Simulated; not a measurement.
In DFT-PBEsol with PAW potentials, WC in the hexagonal phase (P-6m2; W on 1a, C on 1f) relaxes to a = 2.898 Å, c = 2.827 Å. C has 6 nearest neighbours from 2.19 Å (trigonal prismatic). Its formation energy from the elements is -23 kJ/mol-atom, with no fitted shifts.

Electronic character: metallic (no gap). Gap from PBEsol with spin–orbit coupling: none (metallic).

An equation-of-state fit gives a bulk modulus of 405 GPa. The relaxed-ion elastic constants in GPa are C11 = 737, C12 = 244, C13 = 186, C33 = 988, C44 = 321. The elastic constants imply a Debye temperature near 655 K.

Measured, for comparison: ΔH_f (eV/atom) -0.21 [room temperature; 298 K; as given in Amanda Wang, Ryan Kingsbury, Matthew McDermott et al., Scientific Reports (2021), doi:10.1038/s41598-021-94550-5] against -0.24. The calculation is for a static lattice.

Symmetry was held in the PBEsol relaxation. The run is not spin-polarised. As this level gives no gap, shear constants depend on the k-mesh and smearing (Fermi–Dirac, 0.1 eV here). The references are the lowest solids computed at this level, not always the standard phases. Spin–orbit coupling is left out wherever it is not named.

Potentials: the later of the program's two PAW sets.
